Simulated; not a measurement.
fcc Pd, treated with r²SCAN0 (PAW).

Run with plane-wave cutoff 520 eV, 14×14×14 k mesh, Fermi–Dirac smearing 0.05 eV, scalar-relativistic PAW data made under PBE.

Energies at three volumes about the minimum:

```json
[
 {"V (Å³/atom)": "14.387", "E − E_lowest (meV/atom)": "5.33"},
 {"V (Å³/atom)": "14.639", "E − E_lowest (meV/atom)": "0.00"},
 {"V (Å³/atom)": "15.125", "E − E_lowest (meV/atom)": "3.92"}
]
```

### Question
Fit a parabola by hand: where is the minimum, what lattice constant follows, and what is the bulk modulus?

### Answer
Slopes: (0.00 − 5.33)/(14.639 − 14.387) = -21.151 and (3.92 − 0.00)/(15.125 − 14.639) = 8.066 meV/Å³. Curvature E″ = 2 × (8.066 − (-21.151))/(15.125 − 14.387) = 79.179 meV/Å⁶. From the middle of the first interval, the slope vanishes at V0 = 14.5130 − (-21.151)/79.179 = 14.780 Å³/atom. B = V0 E″ = 14.780 × 79.179 meV/Å³ × 0.1602 GPa per meV/Å³ = 187 GPa. With 4 atoms in the cube, a = (4 × 14.780)^(1/3) = 3.896 Å. The full Birch–Murnaghan fit to all volumes gives V0 = 14.771 Å³/atom and B0 = 182 GPa.

Measured, for comparison: bulk modulus 195 GPa (zero-point energy and finite temperature contributions removed, our sources range from 187 to 198; as tabulated in doi:10.1021/acs.jctc.3c00612); lattice constant a 3.876 Å (static lattice: zero-point anharmonic expansion removed; as tabulated in Mejia-Rodriguez and Trickey (2018), arXiv:1807.09216). Computed (rounded) less measured: bulk modulus -7 % (-3 % to -8 % over the range).

The program is a code for electronic structure.
